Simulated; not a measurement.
In DFT-r²SCAN+D4 with PAW potentials, ZrCl2 in the trigonal phase (R3m; Zr on 3a, Cl on 3a, Cl on 3a) relaxes to a = 3.396 Å, c = 19.696 Å. Zr has 6 nearest neighbours from 2.60 Å (trigonal prismatic); Cl on 3a has 3 nearest neighbours from 2.60 Å (trigonal pyramidal); Cl on 3a has 3 nearest neighbours from 2.60 Å (trigonal pyramidal). Its formation energy from the elements is -1.91 eV/atom, with no fitted shifts.

It is gapped at this level: 1.04 eV (indirect). Gap from r²SCAN+D4 with spin–orbit coupling: 1.00 eV. The electron mass is 0.59, 0.88, 0.95 mₑ (principal values).

Bader charges are Zr +1.44, Cl -0.72 e.

Measured, for comparison: ΔH_f (eV/atom) -1.49 [room temperature; 298 K; sources disagree; as given in Amanda Wang, Ryan Kingsbury, Matthew McDermott et al., Scientific Reports (2021), doi:10.1038/s41598-021-94550-5] against -1.91. The calculation is for a static lattice.

The workflow started from a Materials Project entry (that database holds measured and hypothetical structures alike); the Crystallography Open Database files this formula in space group No. 160, but the cells were not matched. Its standing as an ambient phase is unchecked. The r²SCAN+D4 relaxation kept the symmetry of its start; its stability against distortions is not shown here. No spin polarisation was allowed. The references are the lowest solids computed at this level, not always the standard phases (solids in place of the gases). Spin–orbit coupling is left out wherever it is not named.

Potentials: the later of the program's two PAW sets.
